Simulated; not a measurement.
**AlNH (doublet): one geometry, many settings at distance Al1–N2 = 2.387 Å**

What do other methods and options give for AlNH (doublet) at this geometry, and how long do they take?

Program: an electronic-structure code, Gaussian basis. Level of theory: the settings change from run to run. These are calculated values, not measurements.

23 further runs of the same task are left out: 2 for a known fault of the program, 17 that didn't finish, 4 set aside as unsound or not needed.

### Step 1. What is computed

The geometry derives from a PBE0/def2-TZVP stationary point (not a proven minimum). One bond is set to the value named and the two fragments are kept rigid.

3 atoms, charge 0, spin multiplicity 2.

Atoms are counted from 1 here; the program's logs count them from 0.

Bond lengths: Al1–H3 1.580 Å.

As a file:

```xyz
3
AlHN
Al    0.0000    0.0000    0.2690
N     0.0000    0.0000   -2.1180
H     0.0000    0.0000    1.8491
```

### Step 2. MP2 on UHF/def2-SVPD

Contents of in.yaml:

```yaml
crystal:
  periodic: [false, false, false]
  atoms:
    - {symbol: Al, position_ang: [0.000000, 0.000000, 0.268968]}
    - {symbol: N, position_ang: [0.000000, 0.000000, -2.118032]}
    - {symbol: H, position_ang: [0.000000, 0.000000, 1.849063]}
basis:
  gaussian: {orbitals: def2-SVPD}
magnetization: {spin_polarized: true, initial_magnetization: 1}
correlation: {method: mp2, electrons: outside_noble_gas}
```

On the command line:

```
dft run in.yaml --threads 1 --pin off --events-out ev --progress --plain --max-ram 2393MiB
```

What it wrote:

```text
Functional definition: HF
  name "HF"
  cite "Fock, Z. Phys. 61, 126 (1930) doi:10.1007/BF01340294"
  parent pbe
  exchange = exact_x
  correlation = 0
485 factors; integrals over basis functions are off by at most 9.8e-4 eV
mean field evaluation 1: about -8065.8508 eV, gradient 2.5e1 eV
mean field evaluation 2: about -8065.8601 eV, gradient 2.5e1 eV
mean field evaluation 4: about -8070.8837 eV, gradient 3.5e0 eV
mean field evaluation 8: about -8071.6090 eV, gradient 1.3e0 eV
mean field evaluation 16: about -8073.0027 eV, gradient 3.8e-3 eV
mean field evaluation 32: about -8073.0027 eV, gradient 2.6e-6 eV
mean field evaluation 64: about -8073.0024 eV, gradient 2.0e-1 eV
mean field evaluation 96: about -8071.7011 eV, gradient 1.1e-1 eV
mean field evaluation 128: about -8072.2095 eV, gradient 3.4e-1 eV
mean field evaluation 160: about -8071.8171 eV, gradient 2.0e0 eV
mean field evaluation 192: about -8070.7784 eV, gradient 9.9e-1 eV
mean field evaluation 224: about -8071.6742 eV, gradient 1.3e-3 eV
mean field evaluation 256: about -8071.2849 eV, gradient 2.5e0 eV
mean field -8073.00271292 eV, -296.6773776220 hartree, gradient 5.1e-6 eV, S^2 2.341670; 13 other end points of the search recorded, 0 dependent functions left out
6 core orbitals not correlated: weight in the atoms' cores, before any rotation towards them, 1.000 or more for the frozen orbitals, at most 0.000 for the correlated occupied ones
reference -8073.00271292 eV, -296.6773776220 hartree; 5, 4 occupied and 41, 42 virtual orbitals, 485 factors
second order -3.55114018 eV of doubles, -0.00000000 eV of singles
Total energy: -8076.55385310 eV, -296.8078796164 hartree
```

Wall time 2.4 s (1 thread of Arm Neoverse V1, shared host).

From the report: ⟨S²⟩ of the determinant 2.342 (pure doublet: 0.75). The determinant is far from a pure spin state, so its energy mixes those of several spin states (harmless only where they are near-degenerate, as at dissociation).

### Step 3. BCCD(T) on ROHF/6-31G

Contents of in.yaml:

```yaml
crystal:
  periodic: [false, false, false]
  atoms:
    - {symbol: Al, position_ang: [0.000000, 0.000000, 0.268968]}
    - {symbol: N, position_ang: [0.000000, 0.000000, -2.118032]}
    - {symbol: H, position_ang: [0.000000, 0.000000, 1.849063]}
basis:
  gaussian: {orbitals: 6-31G}
magnetization: {spin_polarized: false, initial_magnetization: 1}
correlation: {method: bccd_t, electrons: valence}
```

The command is unchanged.

What it wrote:

```text
Functional definition: HF
  name "HF"
  cite "Fock, Z. Phys. 61, 126 (1930) doi:10.1007/BF01340294"
  parent pbe
  exchange = exact_x
  correlation = 0
302 factors; integrals over basis functions are off by at most 1.5e-4 eV
mean field evaluation 1: about -8068.0596 eV, gradient 3.3e1 eV
mean field evaluation 2: about -8068.0771 eV, gradient 3.4e1 eV
mean field evaluation 4: about -8072.5414 eV, gradient 6.3e0 eV
mean field evaluation 8: about -8073.6089 eV, gradient 1.1e0 eV
mean field evaluation 16: about -8073.6348 eV, gradient 1.8e-4 eV
mean field evaluation 32: about -8067.7261 eV, gradient 2.5e1 eV
mean field evaluation 64: about -8070.6488 eV, gradient 1.5e-3 eV
mean field evaluation 96: about -8070.6855 eV, gradient 1.0e0 eV
mean field evaluation 128: about -8071.2878 eV, gradient 4.2e0 eV
mean field evaluation 160: about -8071.8828 eV, gradient 1.4e-3 eV
mean field evaluation 192: about -8071.7534 eV, gradient 5.7e-1 eV
mean field evaluation 224: about -8065.0930 eV, gradient 2.2e-1 eV
mean field evaluation 256: about -8070.6487 eV, gradient 5.2e-2 eV
mean field evaluation 288: about -8073.6348 eV, gradient 9.3e-4 eV
mean field evaluation 320: about -8069.7861 eV, gradient 9.9e0 eV
mean field evaluation 352: about -8067.3649 eV, gradient 1.2e-2 eV
mean field evaluation 384: about -8065.1625 eV, gradient 9.6e0 eV
mean field evaluation 416: about -8071.8828 eV, gradient 1.1e-2 eV
mean field evaluation 448: about -8071.7589 eV, gradient 6.8e-1 eV
mean field evaluation 480: about -8071.7588 eV, gradient 1.7e0 eV
mean field evaluation 512: about -8071.7555 eV, gradient 1.8e0 eV
mean field evaluation 544: about -8071.7563 eV, gradient 1.8e0 eV
mean field evaluation 576: about -8072.2501 eV, gradient 3.5e0 eV
mean field evaluation 608: about -8072.2776 eV, gradient 3.6e0 eV
mean field evaluation 640: about -8072.2559 eV, gradient 3.5e0 eV
mean field evaluation 672: about -8070.6487 eV, gradient 8.2e-2 eV
mean field evaluation 704: about -8073.6348 eV, gradient 4.2e-4 eV
mean field evaluation 736: about -8065.8849 eV, gradient 2.8e0 eV
mean field evaluation 768: about -8062.0230 eV, gradient 2.1e1 eV
mean field evaluation 800: about -8071.7972 eV, gradient 1.7e0 eV
mean field evaluation 832: about -8071.0773 eV, gradient 4.5e-2 eV
mean field evaluation 864: about -8071.7261 eV, gradient 1.2e0 eV
mean field evaluation 896: about -8071.8828 eV, gradient 2.3e-3 eV
mean field evaluation 928: about -8066.7014 eV, gradient 9.9e0 eV
mean field evaluation 960: about -8060.6895 eV, gradient 3.2e1 eV
mean field -8073.63484216 eV, -296.7006079431 hartree, gradient 1.9e-6 eV, S^2 0.750000; 13 other end points of the search recorded, 0 dependent functions left out
mean field evaluation 992: about -8057.8315 eV, gradient 4.6e1 eV
mean field evaluation 1024: about -8075.5782 eV, gradient 7.0e-1 eV
mean field evaluation 1056: about -8073.9293 eV, gradient 1.1e0 eV
mean field evaluation 1088: about -8072.4765 eV, gradient 9.7e0 eV
mean field evaluation 1120: about -8072.9654 eV, gradient 7.2e0 eV
mean field evaluation 1152: about -8072.0571 eV, gradient 1.2e0 eV
mean field evaluation 1184: about -8074.2167 eV, gradient 4.8e-1 eV
mean field evaluation 1216: about -8072.3743 eV, gradient 6.0e0 eV
determinant -8073.63484216 eV, -296.7006079431 hartree, with singles and doubles -8078.00572980 eV, -296.8612351011 hartree
determinant -8071.88276981 eV, -296.6362204720 hartree, with singles and doubles -8075.54087383 eV, -296.7706533150 hartree
determinant -8071.07732135 eV, -296.6066207870 hartree, with singles and doubles -8074.95884171 eV, -296.7492640292 hartree
determinant -8070.64877614 eV, -296.5908720408 hartree, with singles and doubles -8073.78639624 eV, -296.7061774529 hartree
determinant -8070.54347440 eV, -296.5870022733 hartree, with singles and doubles -8075.41709310 eV, -296.7661044572 hartree
unrestricted determinant -8075.59504914 eV, -296.7726442208 hartree, S^2 2.3527
6 core orbitals not correlated: weight in the atoms' cores, before any rotation towards them, 1.000 or more for the frozen orbitals, at most 0.000 for the correlated occupied ones
reference -8073.63484216 eV, -296.7006079431 hartree; 5, 4 occupied and 13, 14 virtual orbitals, 302 factors
second order -2.88424122 eV of doubles, -0.01315567 eV of singles
cycle   1  -3.62669368 eV  change    7.4e-1 eV  update   2.1e-1
cycle   2  -4.24882480 eV  change   -6.2e-1 eV  update   1.3e-1
cycle   3  -4.30095133 eV  change   -5.2e-2 eV  update   4.2e-2
cycle   4  -4.34481315 eV  change   -4.4e-2 eV  update   3.2e-2
cycle   5  -4.37850899 eV  change   -3.4e-2 eV  update   2.5e-2
cycle   6  -4.46634447 eV  change   -8.8e-2 eV  update   2.2e-2
cycle   7  -4.51149720 eV  change   -4.5e-2 eV  update   1.6e-2
cycle   8  -4.51553718 eV  change   -4.0e-3 eV  update   1.0e-2
cycle   9  -4.52471934 eV  change   -9.2e-3 eV  update   7.0e-3
cycle  10  -4.51416627 eV  change    1.1e-2 eV  update   5.0e-3
cycle  11  -4.51572349 eV  change   -1.6e-3 eV  update   3.8e-3
cycle  12  -4.51716080 eV  change   -1.4e-3 eV  update   3.0e-3
cycle  13  -4.51627057 eV  change    8.9e-4 eV  update   2.1e-3
cycle  14  -4.51728826 eV  change   -1.0e-3 eV  update   1.5e-3
cycle  15  -4.51718431 eV  change    1.0e-4 eV  update   1.0e-3
cycle  16  -4.51520804 eV  change    2.0e-3 eV  update   6.6e-4
cycle  17  -4.51478740 eV  change    4.2e-4 eV  update   4.6e-4
cycle  18  -4.51385147 eV  change    9.4e-4 eV  update   2.9e-4
cycle  19  -4.51378576 eV  change    6.6e-5 eV  update   2.1e-4
cycle  20  -4.51381090 eV  change   -2.5e-5 eV  update   1.2e-4
cycle  21  -4.51373240 eV  change    7.9e-5 eV  update   7.6e-5
cycle  22  -4.51372110 eV  change    1.1e-5 eV  update   5.1e-5
cycle  23  -4.51371369 eV  change    7.4e-6 eV  update   3.5e-5
cycle  24  -4.51370448 eV  change    9.2e-6 eV  update   2.1e-5
cycle  25  -4.51369955 eV  change    4.9e-6 eV  update   1.5e-5
cycle  26  -4.51369940 eV  change    1.5e-7 eV  update   1.1e-5
cycle  27  -4.51370572 eV  change   -6.3e-6 eV  update   8.9e-6
cycle  28  -4.51372032 eV  change   -1.5e-5 eV  update   5.3e-6
cycle  29  -4.51372306 eV  change   -2.7e-6 eV  update   2.9e-6
cycle  30  -4.51372766 eV  change   -4.6e-6 eV  update   1.9e-6
perturbative correction -0.24385645 eV, -0.0089615591 hartree
WARN: the results are in doubt because among natural orbitals full CI differs from the method by -0.099 eV
Total energy: -8078.39242626 eV, -296.8754459340 hartree
In doubt: among natural orbitals full CI differs from the method by -0.099 eV
```

Wall time 2.6 s (1 thread of Arm Neoverse V1, shared host).

From the report: correlation -4.7576 eV; largest double amplitude 0.16. The program marks this result as in doubt; its last lines say why.

### Step 4. MP2 on UHF/def2-SVPD

Contents of in.yaml:

```yaml
crystal:
  periodic: [false, false, false]
  atoms:
    - {symbol: Al, position_ang: [0.000000, 0.000000, 0.268968]}
    - {symbol: N, position_ang: [0.000000, 0.000000, -2.118032]}
    - {symbol: H, position_ang: [0.000000, 0.000000, 1.849063]}
basis:
  gaussian: {orbitals: def2-SVPD, point_charges: [{charge: -0.50, position_ang: [3.102, 0.744, -0.265]}]}
magnetization: {spin_polarized: true, initial_magnetization: 1}
correlation: {method: mp2, electrons: all}
scf: {lower_state_search: off}
```

The command is unchanged.

What it wrote:

```text
Functional definition: HF
  name "HF"
  cite "Fock, Z. Phys. 61, 126 (1930) doi:10.1007/BF01340294"
  parent pbe
  exchange = exact_x
  correlation = 0
these checks for a lower state are left out or cut short: stability, starts, cluster_reference, orbital_swaps, neighbouring_geometries, increment
485 factors; integrals over basis functions are off by at most 9.8e-4 eV
mean field evaluation 1: about -8066.0835 eV, gradient 2.5e1 eV
mean field evaluation 2: about -8066.0923 eV, gradient 2.5e1 eV
mean field evaluation 4: about -8071.2372 eV, gradient 3.5e0 eV
mean field evaluation 8: about -8071.9951 eV, gradient 1.4e0 eV
mean field evaluation 16: about -8073.3759 eV, gradient 1.1e-2 eV
mean field -8073.37593328 eV, -296.6910932174 hartree, gradient 4.8e-6 eV, S^2 2.335236; 0 other end points of the search recorded, 0 dependent functions left out
reference -8073.37593328 eV, -296.6910932174 hartree; 11, 10 occupied and 41, 42 virtual orbitals, 485 factors
second order -3.85301721 eV of doubles, -0.00000000 eV of singles
Total energy: -8077.22895049 eV, -296.8326889880 hartree
Checks for a lower state left out: stability, starts, cluster_reference, orbital_swaps, neighbouring_geometries, increment
```

It took 0.3 s on 1 thread of Arm Neoverse V1, shared host.

From the report: ⟨S²⟩ of the determinant 2.335 (pure doublet: 0.75). The determinant is far from a pure spin state, so its energy mixes those of several spin states (harmless only where they are near-degenerate, as at dissociation).

### Step 5. CASCI(9,7)/6-31G

Contents of in.yaml:

```yaml
crystal:
  periodic: [false, false, false]
  atoms:
    - {symbol: Al, position_ang: [0.000000, 0.000000, 0.268968]}
    - {symbol: N, position_ang: [0.000000, 0.000000, -2.118032]}
    - {symbol: H, position_ang: [0.000000, 0.000000, 1.849063]}
basis:
  gaussian: {orbitals: 6-31G}
magnetization: {spin_polarized: false, initial_magnetization: 1}
correlation: {active_space: {window: {electrons: 9, orbitals: 7}, fixed_orbitals: true, states: [{multiplicity: 2, weights: [0.5, 1, 0.5, 0.5]}], root: 0}}
output: {forces: true}
```

The command is unchanged.

What it wrote:

```text
Functional definition: HF
  name "HF"
  cite "Fock, Z. Phys. 61, 126 (1930) doi:10.1007/BF01340294"
  parent pbe
  exchange = exact_x
  correlation = 0
500 factors; integrals over basis functions are off by at most 7.8e-8 eV
mean field evaluation 1: about -8068.0532 eV, gradient 3.3e1 eV
mean field evaluation 2: about -8068.0732 eV, gradient 3.4e1 eV
mean field evaluation 4: about -8072.5410 eV, gradient 6.3e0 eV
mean field evaluation 8: about -8073.6087 eV, gradient 1.1e0 eV
mean field evaluation 16: about -8073.6349 eV, gradient 1.7e-4 eV
mean field evaluation 32: about -8070.5410 eV, gradient 1.3e-1 eV
mean field evaluation 64: about -8070.6485 eV, gradient 2.7e-1 eV
mean field evaluation 96: about -8060.4835 eV, gradient 3.2e1 eV
mean field evaluation 128: about -8071.8768 eV, gradient 2.8e-2 eV
mean field evaluation 160: about -8071.8203 eV, gradient 1.2e0 eV
mean field evaluation 192: about -8061.5244 eV, gradient 5.4e1 eV
mean field -8073.63490490 eV, -296.7006102489 hartree, gradient 1.8e-6 eV, S^2 0.750000; 12 other end points of the search recorded, 0 dependent functions left out
reference -8073.63490490 eV, -296.7006102489 hartree; 11, 10 occupied and 13, 14 virtual orbitals, 500 factors
state -8073.84895837 eV, -296.7084765688 hartree
state -8073.77339691 eV, -296.7056997364 hartree
state -8072.13963555 eV, -296.6456601136 hartree
state -8070.83673855 eV, -296.5977795320 hartree
the calculation of the forces begins
Total energy: -8073.84895837 eV, -296.7084765688 hartree
Atom 0 at     0.000000     0.000000     0.268968 Å, force     0.000000     0.000000    -2.658154 eV/Å
Atom 1 at     0.000000     0.000000    -2.118032 Å, force    -0.000000    -0.000000     1.885038 eV/Å
Atom 2 at     0.000000     0.000000     1.849063 Å, force    -0.000000    -0.000000     0.773116 eV/Å
Dipole moment:     0.000000     0.000000     0.761236 e Å
```

Wall time 0.78 s (1 thread of Arm Neoverse V1, shared host).

From the report: 186 determinants; active occupations (of the averaged states) 2.00, 1.99, 1.59, 1.58, 1.50, 0.23, 0.11.

### Step 6. CCSD on ROHF/6-31G

in.yaml: that of step 5 with these lines changed.

```diff
@@ -9,3 +9,2 @@
 magnetization: {spin_polarized: false, initial_magnetization: 1}
-correlation: {active_space: {window: {electrons: 9, orbitals: 7}, fixed_orbitals: true, states: [{multiplicity: 2, weights: [0.5, 1, 0.5, 0.5]}], root: 0}}
-output: {forces: true}
+correlation: {method: ccsd, electrons: outside_noble_gas}
```

Launched as before.

What it wrote:

```text
Functional definition: HF
  name "HF"
  cite "Fock, Z. Phys. 61, 126 (1930) doi:10.1007/BF01340294"
  parent pbe
  exchange = exact_x
  correlation = 0
302 factors; integrals over basis functions are off by at most 1.5e-4 eV
mean field evaluation 1: about -8068.0596 eV, gradient 3.3e1 eV
mean field evaluation 2: about -8068.0771 eV, gradient 3.4e1 eV
mean field evaluation 4: about -8072.5414 eV, gradient 6.3e0 eV
mean field evaluation 8: about -8073.6089 eV, gradient 1.1e0 eV
mean field evaluation 16: about -8073.6348 eV, gradient 1.8e-4 eV
mean field evaluation 32: about -8067.7261 eV, gradient 2.5e1 eV
mean field evaluation 64: about -8070.6488 eV, gradient 1.5e-3 eV
mean field evaluation 96: about -8070.6855 eV, gradient 1.0e0 eV
mean field evaluation 128: about -8071.2878 eV, gradient 4.2e0 eV
mean field evaluation 160: about -8071.8828 eV, gradient 1.4e-3 eV
mean field evaluation 192: about -8071.7534 eV, gradient 5.7e-1 eV
mean field evaluation 224: about -8065.0930 eV, gradient 2.2e-1 eV
mean field evaluation 256: about -8070.6487 eV, gradient 5.2e-2 eV
mean field evaluation 288: about -8073.6348 eV, gradient 9.3e-4 eV
mean field evaluation 320: about -8069.7861 eV, gradient 9.9e0 eV
mean field evaluation 352: about -8067.3649 eV, gradient 1.2e-2 eV
mean field evaluation 384: about -8065.1625 eV, gradient 9.6e0 eV
mean field evaluation 416: about -8071.8828 eV, gradient 1.1e-2 eV
mean field evaluation 448: about -8071.7589 eV, gradient 6.8e-1 eV
mean field evaluation 480: about -8071.7588 eV, gradient 1.7e0 eV
mean field evaluation 512: about -8071.7555 eV, gradient 1.8e0 eV
mean field evaluation 544: about -8071.7563 eV, gradient 1.8e0 eV
mean field evaluation 576: about -8072.2501 eV, gradient 3.5e0 eV
mean field evaluation 608: about -8072.2776 eV, gradient 3.6e0 eV
mean field evaluation 640: about -8072.2559 eV, gradient 3.5e0 eV
mean field evaluation 672: about -8070.6487 eV, gradient 8.2e-2 eV
mean field evaluation 704: about -8073.6348 eV, gradient 4.2e-4 eV
mean field evaluation 736: about -8065.8849 eV, gradient 2.8e0 eV
mean field evaluation 768: about -8062.0230 eV, gradient 2.1e1 eV
mean field evaluation 800: about -8071.7972 eV, gradient 1.7e0 eV
mean field evaluation 832: about -8071.0773 eV, gradient 4.5e-2 eV
mean field evaluation 864: about -8071.7261 eV, gradient 1.2e0 eV
mean field evaluation 896: about -8071.8828 eV, gradient 2.3e-3 eV
mean field evaluation 928: about -8066.7014 eV, gradient 9.9e0 eV
mean field evaluation 960: about -8060.6895 eV, gradient 3.2e1 eV
mean field -8073.63484216 eV, -296.7006079431 hartree, gradient 1.9e-6 eV, S^2 0.750000; 13 other end points of the search recorded, 0 dependent functions left out
mean field evaluation 992: about -8057.8315 eV, gradient 4.6e1 eV
mean field evaluation 1024: about -8075.5782 eV, gradient 7.0e-1 eV
mean field evaluation 1056: about -8073.9293 eV, gradient 1.1e0 eV
mean field evaluation 1088: about -8072.4765 eV, gradient 9.7e0 eV
mean field evaluation 1120: about -8072.9654 eV, gradient 7.2e0 eV
mean field evaluation 1152: about -8072.0571 eV, gradient 1.2e0 eV
mean field evaluation 1184: about -8074.2167 eV, gradient 4.8e-1 eV
mean field evaluation 1216: about -8072.3743 eV, gradient 6.0e0 eV
determinant -8073.63484216 eV, -296.7006079431 hartree, with singles and doubles -8078.00572980 eV, -296.8612351011 hartree
determinant -8071.88276981 eV, -296.6362204720 hartree, with singles and doubles -8075.54087383 eV, -296.7706533150 hartree
determinant -8071.07732135 eV, -296.6066207870 hartree, with singles and doubles -8074.95884171 eV, -296.7492640292 hartree
determinant -8070.64877614 eV, -296.5908720408 hartree, with singles and doubles -8073.78639624 eV, -296.7061774529 hartree
determinant -8070.54347440 eV, -296.5870022733 hartree, with singles and doubles -8075.41709310 eV, -296.7661044572 hartree
unrestricted determinant -8075.59504914 eV, -296.7726442208 hartree, S^2 2.3527
6 core orbitals not correlated: weight in the atoms' cores, before any rotation towards them, 1.000 or more for the frozen orbitals, at most 0.000 for the correlated occupied ones
reference -8073.63484216 eV, -296.7006079431 hartree; 5, 4 occupied and 13, 14 virtual orbitals, 302 factors
second order -2.88424122 eV of doubles, -0.01315567 eV of singles
cycle   1  -4.37932846 eV  change   -8.4e-3 eV  update   2.0e-2
cycle   2  -4.39061968 eV  change   -1.1e-2 eV  update   1.5e-2
cycle   3  -4.40805037 eV  change   -1.7e-2 eV  update   1.1e-2
cycle   4  -4.42125046 eV  change   -1.3e-2 eV  update   7.6e-3
cycle   5  -4.44008457 eV  change   -1.9e-2 eV  update   4.4e-3
cycle   6  -4.44925952 eV  change   -9.2e-3 eV  update   2.8e-3
cycle   7  -4.45406355 eV  change   -4.8e-3 eV  update   1.5e-3
cycle   8  -4.45468848 eV  change   -6.2e-4 eV  update   9.1e-4
cycle   9  -4.45384969 eV  change    8.4e-4 eV  update   6.0e-4
cycle  10  -4.45423881 eV  change   -3.9e-4 eV  update   3.7e-4
cycle  11  -4.45400889 eV  change    2.3e-4 eV  update   1.9e-4
cycle  12  -4.45383939 eV  change    1.7e-4 eV  update   1.0e-4
cycle  13  -4.45374935 eV  change    9.0e-5 eV  update   5.6e-5
cycle  14  -4.45371321 eV  change    3.6e-5 eV  update   2.3e-5
cycle  15  -4.45370584 eV  change    7.4e-6 eV  update   1.2e-5
cycle  16  -4.45369655 eV  change    9.3e-6 eV  update   7.5e-6
cycle  17  -4.45369178 eV  change    4.8e-6 eV  update   4.7e-6
WARN: the results are in doubt because among natural orbitals full CI differs from the method by -0.276 eV
Total energy: -8078.08853394 eV, -296.8642780972 hartree
In doubt: among natural orbitals full CI differs from the method by -0.276 eV
```

It took 2.4 s on 1 thread of Arm Neoverse V1, shared host.

From the report: correlation -4.4537 eV; T1 0.171; largest double amplitude 0.23. Mind the lines of doubt at the end of the log.

(Continued in part 2 of 2.)
